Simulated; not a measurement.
# Al₂H (doublet): one geometry, many settings, part 2 of 2

Gaussian basis; the settings change from run to run. Earlier steps stand in the parts before.

### 8 CCSD on UHF/6-31G

Contents of in.yaml:

```yaml
crystal:
  periodic: [false, false, false]
  atoms:
    - {symbol: Al, position_ang: [0.000000, 0.000000, 0.352569]}
    - {symbol: Al, position_ang: [0.000000, 0.000000, -2.324369]}
    - {symbol: H, position_ang: [0.000000, 0.000000, 1.971799]}
basis:
  gaussian: {orbitals: 6-31G}
magnetization: {spin_polarized: true, initial_magnetization: 1}
hamiltonian: {pseudopotentials: {relativity: none}}
correlation: {method: ccsd, electrons: all}
```

Launch:

```sh
$ dft run in.yaml --threads 1 --pin off --events-out ev --progress --plain --max-ram 2393MiB
```

What it wrote:

```text
Functional definition: HF
  name "HF"
  cite "Fock, Z. Phys. 61, 126 (1930) doi:10.1007/BF01340294"
  parent pbe
  exchange = exact_x
  correlation = 0
308 factors; integrals over basis functions are off by at most 1.4e-4 eV
mean field evaluation 1: about -13177.8602 eV, gradient 4.6e0 eV
mean field evaluation 2: about -13177.8632 eV, gradient 4.6e0 eV
mean field evaluation 4: about -13178.3021 eV, gradient 5.3e-1 eV
mean field evaluation 8: about -13178.3299 eV, gradient 5.2e-2 eV
mean field evaluation 16: about -13178.3424 eV, gradient 1.4e-1 eV
mean field evaluation 32: about -13178.3298 eV, gradient 4.5e-2 eV
mean field evaluation 64: about -13177.2760 eV, gradient 3.9e0 eV
mean field evaluation 96: about -13178.3431 eV, gradient 2.1e-6 eV
mean field evaluation 128: about -13177.0429 eV, gradient 8.9e-4 eV
mean field evaluation 160: about -13177.0060 eV, gradient 2.6e-2 eV
mean field evaluation 192: about -13176.5047 eV, gradient 5.6e-4 eV
mean field evaluation 224: about -13176.2496 eV, gradient 2.1e-2 eV
mean field evaluation 256: about -13175.6648 eV, gradient 2.1e-1 eV
mean field evaluation 288: about -13175.6614 eV, gradient 4.3e-1 eV
mean field evaluation 320: about -13178.3300 eV, gradient 5.1e-3 eV
mean field evaluation 352: about -13177.0430 eV, gradient 2.5e-2 eV
mean field evaluation 384: about -13176.5047 eV, gradient 9.6e-3 eV
mean field evaluation 416: about -13175.9955 eV, gradient 4.9e-3 eV
mean field evaluation 448: about -13175.6480 eV, gradient 5.4e-2 eV
mean field evaluation 480: about -13176.7574 eV, gradient 5.4e-2 eV
mean field -13178.34309810 eV, -484.2951762535 hartree, gradient 2.1e-6 eV, S^2 0.950850; 18 other end points of the search recorded, 0 dependent functions left out
determinant -13178.34309810 eV, -484.2951762535 hartree, with singles and doubles -13180.67291353 eV, -484.3807953913 hartree
determinant -13177.04294535 eV, -484.2473965213 hartree, with singles and doubles -13179.55654984 eV, -484.3397697823 hartree
determinant -13177.00633915 eV, -484.2460512679 hartree, with singles and doubles -13179.48418960 eV, -484.3371105927 hartree
determinant -13176.76467660 eV, -484.2371703330 hartree, with singles and doubles -13179.05570984 eV, -484.3213642519 hartree
determinant -13176.50473827 eV, -484.2276177757 hartree, with singles and doubles -13179.12988164 eV, -484.3240900151 hartree
determinant -13176.24971502 eV, -484.2182458440 hartree, with singles and doubles -13178.48114603 eV, -484.3002494212 hartree
determinant -13176.01270336 eV, -484.2095358264 hartree, with singles and doubles -13178.55542065 eV, -484.3029789630 hartree
determinant -13175.99552727 eV, -484.2089046166 hartree, with singles and doubles -13178.59513319 eV, -484.3044383721 hartree
determinant -13175.68450033 eV, -484.1974745873 hartree, with singles and doubles -13178.23952603 eV, -484.2913700499 hartree
determinant -13175.64808196 eV, -484.1961362371 hartree, with singles and doubles -13177.81574310 eV, -484.2757963146 hartree
determinant -13178.33000938 eV, -484.2946952519 hartree, with singles and doubles -13180.69081563 eV, -484.3814532813 hartree
determinant -13178.34309810 eV, -484.2951762535 hartree, with singles and doubles -13180.68669500 eV, -484.3813018509 hartree
determinant -13178.33000938 eV, -484.2946952519 hartree, with singles and doubles -13180.69003262 eV, -484.3814245060 hartree
reference -13178.33000938 eV, -484.2946952519 hartree; 14, 13 occupied and 14, 15 virtual orbitals, 308 factors
second order -1.64639440 eV of doubles, -0.00000000 eV of singles
cycle   1  -2.36002098 eV  change    2.3e-6 eV  update   2.6e-6
Total energy: -13180.69003036 eV, -484.3814244232 hartree
```

Run time: 7 s. Hardware: 1 thread of AMD EPYC, shared host.

From the report: ⟨S²⟩ of the determinant 0.762 (pure doublet: 0.75); correlation -2.3600 eV; T1 0.012; largest double amplitude 0.08.

### 9 CCSDT(Q) on ROHF/STO-3G

Contents of in.yaml:

```yaml
crystal:
  periodic: [false, false, false]
  atoms:
    - {symbol: Al, position_ang: [0.000000, 0.000000, 0.352569]}
    - {symbol: Al, position_ang: [0.000000, 0.000000, -2.324369]}
    - {symbol: H, position_ang: [0.000000, 0.000000, 1.971799]}
basis:
  gaussian: {orbitals: STO-3G}
magnetization: {spin_polarized: false, initial_magnetization: 1}
correlation: {method: ccsdt_q, electrons: valence}
```

Same command.

What it wrote:

```text
Functional definition: HF
  name "HF"
  cite "Fock, Z. Phys. 61, 126 (1930) doi:10.1007/BF01340294"
  parent pbe
  exchange = exact_x
  correlation = 0
299 factors; integrals over basis functions are off by at most 3.2e-8 eV
mean field evaluation 1: about -13016.0796 eV, gradient 1.1e1 eV
mean field evaluation 2: about -13016.0880 eV, gradient 1.1e1 eV
mean field evaluation 4: about -13017.0797 eV, gradient 8.5e-1 eV
mean field evaluation 8: about -13017.1311 eV, gradient 4.5e-2 eV
mean field evaluation 16: about -13017.0770 eV, gradient 8.5e-1 eV
mean field evaluation 32: about -13017.1214 eV, gradient 1.1e0 eV
mean field evaluation 64: about -13016.7716 eV, gradient 3.8e0 eV
mean field evaluation 96: about -13017.0786 eV, gradient 1.7e0 eV
mean field evaluation 128: about -13017.0051 eV, gradient 4.1e0 eV
mean field evaluation 160: about -13014.7724 eV, gradient 1.1e1 eV
mean field -13017.13039760 eV, -478.3707187838 hartree, gradient 7.9e-7 eV, S^2 0.750000; 7 other end points of the search recorded, 0 dependent functions left out
mean field evaluation 192: about -13016.8823 eV, gradient 1.5e0 eV
determinant -13017.13039760 eV, -478.3707187838 hartree, with singles and doubles -13019.33074084 eV, -478.4515799067 hartree
determinant -13015.19126309 eV, -478.2994569050 hartree, with singles and doubles -13017.35967595 eV, -478.3791446079 hartree
determinant -13011.78381378 eV, -478.1742354525 hartree, with singles and doubles -13015.93789908 eV, -478.3268952714 hartree
10 core orbitals not correlated: weight in the atoms' cores, before any rotation towards them, 0.999 or more for the frozen orbitals, at most 0.000 for the correlated occupied ones
reference -13017.13039760 eV, -478.3707187838 hartree; 4, 3 occupied and 5, 6 virtual orbitals, 299 factors
second order -1.25143373 eV of doubles, -0.00229222 eV of singles
cycle   1  -1.70964676 eV  change   -4.6e-1 eV  update   8.9e-2
cycle   2  -2.10946013 eV  change   -4.0e-1 eV  update   5.6e-2
cycle   3  -2.17023325 eV  change   -6.1e-2 eV  update   3.4e-2
cycle   4  -2.25285153 eV  change   -8.3e-2 eV  update   2.5e-2
cycle   5  -2.28636605 eV  change   -3.4e-2 eV  update   1.2e-2
cycle   6  -2.27633573 eV  change    1.0e-2 eV  update   5.7e-3
cycle   7  -2.27597978 eV  change    3.6e-4 eV  update   2.5e-3
cycle   8  -2.27797210 eV  change   -2.0e-3 eV  update   8.4e-4
cycle   9  -2.27728244 eV  change    6.9e-4 eV  update   5.1e-4
cycle  10  -2.27706718 eV  change    2.2e-4 eV  update   2.4e-4
cycle  11  -2.27719275 eV  change   -1.3e-4 eV  update   1.2e-4
cycle  12  -2.27722257 eV  change   -3.0e-5 eV  update   5.2e-5
cycle  13  -2.27729075 eV  change   -6.8e-5 eV  update   2.5e-5
cycle  14  -2.27727626 eV  change    1.4e-5 eV  update   9.0e-6
cycle  15  -2.27726659 eV  change    9.7e-6 eV  update   4.7e-6
cycle  16  -2.27726801 eV  change   -1.4e-6 eV  update   2.8e-6
cycle  17  -2.27726807 eV  change   -6.5e-8 eV  update   1.7e-6
cycle  18  -2.27726857 eV  change   -5.0e-7 eV  update   4.0e-7
cycle  19  -2.27726903 eV  change   -4.6e-7 eV  update   1.8e-7
perturbative correction -0.00263964 eV, -0.0000970049 hartree
Total energy: -13019.41030627 eV, -478.4545038822 hartree
```

It took 2.6 s on 1 thread of AMD EPYC, shared host.

From the report: correlation -2.2799 eV; T1 0.082; largest double amplitude 0.17.

### 10 CCSDT on ROHF/def2-mTZVP

Edit in.yaml of step 9 so:

```diff
@@ -7,4 +7,4 @@
 basis:
-  gaussian: {orbitals: STO-3G}
+  gaussian: {orbitals: def2-mTZVP}
 magnetization: {spin_polarized: false, initial_magnetization: 1}
-correlation: {method: ccsdt_q, electrons: valence}
+correlation: {method: ccsdt, electrons: outside_noble_gas}
```

The command is unchanged.

What it wrote:

```text
Functional definition: HF
  name "HF"
  cite "Fock, Z. Phys. 61, 126 (1930) doi:10.1007/BF01340294"
  parent pbe
  exchange = exact_x
  correlation = 0
696 factors; integrals over basis functions are off by at most 2.3e-7 eV
mean field evaluation 1: about -13178.8807 eV, gradient 7.3e0 eV
mean field evaluation 2: about -13178.9607 eV, gradient 7.6e0 eV
mean field evaluation 4: about -13179.4954 eV, gradient 1.0e0 eV
mean field evaluation 8: about -13179.5178 eV, gradient 2.7e-1 eV
mean field evaluation 16: about -13178.8806 eV, gradient 7.3e0 eV
mean field evaluation 32: about -13179.5235 eV, gradient 1.5e-6 eV
mean field evaluation 64: about -13179.5226 eV, gradient 1.1e-1 eV
mean field evaluation 96: about -13177.5185 eV, gradient 3.4e-2 eV
mean field evaluation 128: about -13177.1861 eV, gradient 6.0e-1 eV
mean field evaluation 160: about -13175.0486 eV, gradient 1.0e-2 eV
mean field evaluation 192: about -13177.4863 eV, gradient 5.3e-1 eV
mean field evaluation 224: about -13177.2148 eV, gradient 1.4e0 eV
mean field -13179.52353172 eV, -484.3385563886 hartree, gradient 5.3e-6 eV, S^2 0.750000; 7 other end points of the search recorded, 0 dependent functions left out
mean field evaluation 256: about -13179.5862 eV, gradient 2.1e-2 eV
mean field evaluation 288: about -13178.9598 eV, gradient 5.6e0 eV
determinant -13179.52353172 eV, -484.3385563886 hartree, with singles and doubles -13182.41166783 eV, -484.4446934332 hartree
determinant -13177.51855707 eV, -484.2648749295 hartree, with singles and doubles -13180.66136073 eV, -484.3803708336 hartree
determinant -13177.17965006 eV, -484.2524203265 hartree, with singles and doubles -13180.31952817 eV, -484.3678087189 hartree
determinant -13176.93234420 eV, -484.2433320037 hartree, with singles and doubles -13180.09859661 eV, -484.3596896337 hartree
10 core orbitals not correlated: weight in the atoms' cores, before any rotation towards them, 1.000 or more for the frozen orbitals, at most 0.000 for the correlated occupied ones
reference -13179.52353172 eV, -484.3385563886 hartree; 4, 3 occupied and 33, 34 virtual orbitals, 696 factors
second order -2.08791922 eV of doubles, -0.01849139 eV of singles
cycle   1  -2.59291675 eV  change   -4.9e-1 eV  update   8.7e-2
cycle   2  -2.96890227 eV  change   -3.8e-1 eV  update   4.5e-2
cycle   3  -2.99855933 eV  change   -3.0e-2 eV  update   1.5e-2
cycle   4  -3.00895094 eV  change   -1.0e-2 eV  update   8.3e-3
cycle   5  -3.01277315 eV  change   -3.8e-3 eV  update   3.9e-3
cycle   6  -3.01143019 eV  change    1.3e-3 eV  update   2.3e-3
cycle   7  -3.01129716 eV  change    1.3e-4 eV  update   1.0e-3
cycle   8  -3.01206175 eV  change   -7.6e-4 eV  update   5.0e-4
cycle   9  -3.01210652 eV  change   -4.5e-5 eV  update   2.3e-4
cycle  10  -3.01184427 eV  change    2.6e-4 eV  update   1.1e-4
cycle  11  -3.01182348 eV  change    2.1e-5 eV  update   5.5e-5
cycle  12  -3.01185090 eV  change   -2.7e-5 eV  update   2.7e-5
cycle  13  -3.01188036 eV  change   -2.9e-5 eV  update   1.4e-5
cycle  14  -3.01188674 eV  change   -6.4e-6 eV  update   6.3e-6
cycle  15  -3.01188312 eV  change    3.6e-6 eV  update   3.4e-6
cycle  16  -3.01188088 eV  change    2.2e-6 eV  update   1.8e-6
cycle  17  -3.01188034 eV  change    5.4e-7 eV  update   9.1e-7
cycle  18  -3.01188052 eV  change   -1.8e-7 eV  update   4.7e-7
Total energy: -13182.53541224 eV, -484.4492409563 hartree
```

Run time: 9.5 s. Hardware: 1 thread of AMD EPYC, shared host.

From the report: correlation -3.0119 eV; T1 0.026; largest double amplitude 0.10.

### 11 The runs in one table

 † marks a result that the program doubts.

```
                                      level         correlated  functions  energy (eV)    time
CASSCF(1,2)/6-31G* (mean of several states)                            40  -13178.7524   1.4 s
      CISD/def2-SVP (beside a point charge)  outside noble gas         41  -13178.5710   2.3 s
                           CASCI(1,3)/6-31G                            28  -13178.3048  0.54 s
                   NEVPT4(SD)(1,4)/6-31G* †  outside noble gas         40  -13181.8978   1.6 s
                              HF/def2-mTZVP                            47  -13179.5235  0.34 s
                         BCCD on UHF/STO-3G                all         19  -13019.6223   2.2 s
                          CCSD on UHF/6-31G                all         28  -13180.6900     7 s
                    CCSDT(Q) on ROHF/STO-3G            valence         19  -13019.4103   2.6 s
                   CCSDT on ROHF/def2-mTZVP  outside noble gas         47  -13182.5354   9.5 s
```

### 12 Outcome

The summary covers parts 1 to 2.

```
quantity                            value
    runs                                9
quickest            HF/def2-mTZVP, 0.34 s
 slowest  CCSDT on ROHF/def2-mTZVP, 9.5 s
```

In words: Total energies in different bases, with other cores or another treatment of relativity can't be set against each other. CCSDT on ROHF/def2-mTZVP took 28 times as long as HF/def2-mTZVP; the jobs differ in more than the method.
